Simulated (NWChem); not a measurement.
**B3LYP/6-31G(d) (Cartesian functions) run of COF2 (SMILES O=C(F)F)**

What is the vertical singlet–triplet gap of COF2 at B3LYP/6-31G* (Cartesian functions)? 

Program for the calculation: NWChem 7.3.0.

1 further run of the same task is left out (set aside as unsound or not needed). Runs told in other sessions of the task aren't counted.

**The experiment to reproduce.**

NIST CCCBDB quotes, for the gas: dipole moment 0.95 D.

The runs below are set against these values where they give the same quantity.

## Step 1: The system as given

COF2: 4 atoms, total charge 0, spin state singlet. SMILES: `O=C(F)F`. The shape is that of a PBE0-D4/def2-TZVP optimisation.

Bond lengths: O1–C2 1.169 Å, C2–F3 1.309 Å, C2–F4 1.309 Å. Angles: O1–C2–F3 126.1°, O1–C2–F4 126.1°, F3–C2–F4 107.8°.

## Step 2: Energy and gradient at B3LYP/6-31G(d) (Cartesian functions)

sp.nw reads:

```
start sp
memory stack 880 mb heap 220 mb global 1100 mb

geometry units angstrom noautosym nocenter noautoz
O       -1.242660      -0.157400       0.153910
C       -0.091830      -0.011630       0.011370
F        0.845490      -0.826670       0.424670
F        0.488990       0.995700      -0.589960
end

basis
* library 6-31G*
end

dft
xc b3lyp
grid xfine
convergence energy 1e-08
iterations 100
mulliken
end

task dft gradient
```

Command:

```console
$ nwchem sp.nw > sp.out
```

What it wrote:

```text
[...]
          Wavefunction type:  closed shell.
          No. of atoms     :     4
          No. of electrons :    32
[...]
          Charge           :     0
          Spin multiplicity:     1
[...]
          AO basis - number of functions:    60
[...]
              XC Information
              --------------
                         B3LYP Method XC Potential
                     Hartree-Fock (Exact) Exchange  0.200
                        Slater Exchange Functional  0.800 local
                    Becke 1988 Exchange Functional  0.720 non-local
              Lee-Yang-Parr Correlation Functional  0.810
                  VWN I RPA Correlation Functional  0.190 local
[...]
 d= 0,ls=0.0,diis     1   -312.8197877821 -4.33D+02  2.89D-02  1.76D+00     1.7
[...]
 d= 0,ls=0.0,diis    10   -313.0073115297 -4.69D-10  2.27D-07  7.64D-10    13.0
         Total DFT energy =     -313.007311529729
      One electron energy =     -671.055738457868
           Coulomb energy =      272.857333391649
    Exchange-Corr. energy =      -34.945338106080
 Nuclear repulsion energy =      120.136431642570
[...]
      Total Density - Mulliken Population Analysis
     ---------------------------------------------
    Atom       Charge   Shell Charges
 -----------   ------   -------------------------------------------------------
    1 O    8     8.36   1.99  0.91  2.89  0.98  1.58  0.01
    2 C    6     5.25   1.99  0.71  1.88  0.12  0.42  0.12
    3 F    9     9.20   1.99  0.96  3.32  0.93  1.93  0.07
    4 F    9     9.20   1.99  0.96  3.32  0.93  1.93  0.07
[...]
  wavefunction    = closed shell
                         DFT ENERGY GRADIENTS
    atom               coordinates                        gradient
                 x          y          z           x          y          z
   1 O      -2.348287  -0.297443   0.290848    0.025926   0.003284  -0.003211
   2 C      -0.173534  -0.021978   0.021486   -0.009844  -0.001244   0.001218
   3 F       1.597744  -1.562180   0.802510   -0.010053   0.009270  -0.004732
   4 F       0.924057   1.881600  -1.114863   -0.006029  -0.011309   0.006726
[...]
```

Run time: 17 s. Hardware: 1 thread of Intel Xeon Platinum 8259CL at 2.50GHz (Skylake/Cascade Lake), shared host; peak memory 0.12 GiB.

## Step 3: The triplet: the energy at UB3LYP/6-31G(d) (Cartesian functions)

cf2o.xyz reads:

```xyz
4
CF2O
O     -1.242660    -0.157400     0.153910
C     -0.091830    -0.011630     0.011370
F      0.845490    -0.826670     0.424670
F      0.488990     0.995700    -0.589960
```

cf2o.nw reads:

```
start cf2o
title "CF2O"
memory total 2200 mb

geometry units angstrom noautosym nocenter noautoz
  load format xyz cf2o.xyz
end

basis
  * library 6-31G*
end

dft
  xc b3lyp
  mult 3
  grid xfine
  convergence energy 1e-08
  iterations 100
  mulliken
end

task dft
```

Command:

```console
$ nwchem cf2o.nw > cf2o.out
```

What it wrote:

```text
[...]
          Wavefunction type:  spin polarized.
          No. of atoms     :     4
          No. of electrons :    32
[...]
          Charge           :     0
          Spin multiplicity:     3
[...]
          AO basis - number of functions:    60
[...]
              XC Information
              --------------
                         B3LYP Method XC Potential
                     Hartree-Fock (Exact) Exchange  0.200
                        Slater Exchange Functional  0.800 local
                    Becke 1988 Exchange Functional  0.720 non-local
              Lee-Yang-Parr Correlation Functional  0.810
                  VWN I RPA Correlation Functional  0.190 local
[...]
 d= 0,ls=0.0,diis     1   -312.6623887621 -4.33D+02  1.23D-02  2.71D-01     2.2
[...]
 d= 0,ls=0.0,diis    11   -312.7598912460 -1.56D-09  1.07D-07  7.43D-11    22.8
[...]
         Total DFT energy =     -312.759891245981
      One electron energy =     -671.044869707089
           Coulomb energy =      273.150287305226
    Exchange-Corr. energy =      -35.001740486687
 Nuclear repulsion energy =      120.136431642570
[...]
      Total Density - Mulliken Population Analysis
     ---------------------------------------------
    Atom       Charge   Shell Charges
 -----------   ------   -------------------------------------------------------
    1 O    8     8.14   1.99  0.94  2.84  0.98  1.39  0.01
    2 C    6     5.46   1.99  0.64  2.10  0.10  0.51  0.11
    3 F    9     9.20   1.99  0.96  3.31  0.94  1.93  0.07
    4 F    9     9.20   1.99  0.96  3.31  0.94  1.93  0.07
[...]
      <S2> =      2.0049 (Exact =     2.0000)
[...]
```

Wall time 24 s (1 thread of Intel Xeon Platinum 8259CL at 2.50GHz (Skylake/Cascade Lake), shared host); peak memory 0.12 GiB.

## Step 4: Summary of results

Level: B3LYP/6-31G* (Cartesian functions).

```
                                        quantity          value
                           singlet: total energy  -313.00731 Eh
                          singlet: dipole moment         1.18 D
                            singlet: HOMO energy       -9.59 eV
                            singlet: LUMO energy       -0.27 eV
                          singlet: HOMO–LUMO gap        9.32 eV
               singlet: largest force on an atom     1.354 eV/Å
                           triplet: total energy  -312.75989 Eh
                          triplet: dipole moment         0.34 D
     triplet: HOMO energy (highest over α and β)       -2.83 eV
                                   triplet: ⟨S²⟩          2.005
vertical energy of the triplet above the singlet       6.733 eV
```

What this shows: At this shape the triplet lies 6.73 eV (650 kJ/mol) above the singlet. The largest force (singlet) is 1.35 eV/Å: the shape isn't a stationary point for this species at this level. At B3LYP/6-31G*: Experiment gives 0.95 D for the dipole moment (NIST CCCBDB), so the computed value is 0.23 D (25 %) too high. Mulliken charges (triplet) run from -0.20 on F3 to +0.54 on C2; they depend strongly on the basis.
